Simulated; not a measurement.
Computed properties of Zr

Zr:
```yaml
crystal:
  lattice:
    - [3.18377, 0.00000, 0.00000]
    - [-1.59189, 2.75723, 0.00000]
    - [0.00000, 0.00000, 5.11859]
  atoms:
    - { symbol: Zr, position: [0.33333, 0.66667, 0.75000] }
    - { symbol: Zr, position: [0.66667, 0.33333, 0.25000] }
```

Space group P6_3/mmc (No. 194), hcp (Mg type); conventional cell a = 3.184 Å, b = 3.184 Å, c = 5.119 Å, α = 90.00°, β = 90.00°, γ = 120.00°.

Method: plane-wave PAW PBEsol. Geometry: relaxed at this level of theory. Other levels are named where they apply.

**Cell and energy**

```json
{
 "volume_per_atom": "22.47 Å³",
 "density": "6.74 g/cm³"
}
```

**Electronic structure**

```json
{
  "electronic_character": "metallic (no gap)",
  "Density of states at the Fermi level": "0.90 states/eV per atom (mean over ±0.08 eV)"
}
```

**Mechanics**

```json
{
  "Bulk modulus (Birch–Murnaghan fit)": "97.6 GPa",
  "Pressure derivative B′": "2.9",
  "Elastic constants (relaxed ions, GPa)": "C11 = 135, C12 = 79.3, C13 = 72.7, C33 = 172, C44 = 22.5",
  "mechanical_stability": "stable (all eigenvalues of C positive)",
  "hill_bulk_and_shear_moduli": "98.7 and 28.2 GPa",
  "Young's modulus": "77.3 GPa",
  "Poisson's ratio": "0.37",
  "debye_temperature_from_the_elastic_constants": "243 K"
}
```

Measured values beside these (the calculation is for a static lattice, so differences also hold thermal and zero-point effects unless the basis says static lattice):

| quantity | measured | PBEsol | basis and source |
|---|---|---|---|
| V (Å³/atom) | 23.18 | 22.47 | static lattice; 0 K; as given in K. Lejaeghere, V. Van Speybroeck, G. Van Oost et al., Critical reviews in solid state and materials sciences (2013), arXiv:1204.2733 |
| B₀ (GPa) | 95.9 | 97.6 | static lattice; 0 K; zero-point energy and finite temperature contributions removed; sources disagree; as given in Vázquez-Parga, Fernández-Martínez, Viñes, J. Chem. Theory Comput. (2023), doi:10.1021/acs.jctc.3c00612 |
| C11 (GPa) | 155 | 135 | 0 K or low temperature; 4 K; as given in Emmanuel Clouet, Physical Review B (2012), arXiv:1210.1082 |
| C12 (GPa) | 67.2 | 79.3 | 0 K or low temperature; 4 K; as given in Emmanuel Clouet, Physical Review B (2012), arXiv:1210.1082 |
| C13 (GPa) | 64.6 | 72.7 | 0 K or low temperature; 4 K; as given in Emmanuel Clouet, Physical Review B (2012), arXiv:1210.1082 |
| C33 (GPa) | 172 | 172 | 0 K or low temperature; 4 K; as given in Emmanuel Clouet, Physical Review B (2012), arXiv:1210.1082 |
| C44 (GPa) | 36.3 | 22.5 | 0 K or low temperature; 4 K; as given in Emmanuel Clouet, Physical Review B (2012), arXiv:1210.1082 |

Symmetry was held in the PBEsol relaxation. The run is not spin-polarised. As this level gives no gap, shear constants depend on the k-mesh and smearing (Fermi–Dirac, 0.1 eV here). Axis ratios of metals converge slowly with the k-mesh, so a and c are less sure than the volume. Scalar-relativistic: spin–orbit coupling is off unless named, which matters more the heavier the elements.

Potentials: the earlier of the program's two PAW sets. The files were generated under PBE; for other functionals the program regenerates the frozen cores, and for LDA and PBEsol the local potential too.
